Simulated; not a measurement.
In DFT-PBE with PAW potentials, Cu in the fcc (Cu type) structure (Fm-3m) relaxes to a = 3.628 Å. Cu has 12 nearest neighbours from 2.57 Å (cuboctahedral).

Electronic character: metallic (no gap).

An equation-of-state fit gives a bulk modulus of 141 GPa.

Measured, for comparison: a (Å) 3.595 [static lattice; 0 K; as given in Gábor I. Csonka, John P. Perdew, Adrienn Ruzsinszky et al., Physical Review B (2009), arXiv:0903.4037] against 3.628; B₀ (GPa) 144 [static lattice; 0 K; as given in Daniel Mejia-Rodriguez, S. B. Trickey, Physical review. B. (2018), arXiv:1807.09216] against 141. The calculation is for a static lattice.

The PBE relaxation kept the symmetry of its start. No spin polarisation was allowed.

Potentials: the earlier of the program's two PAW sets.
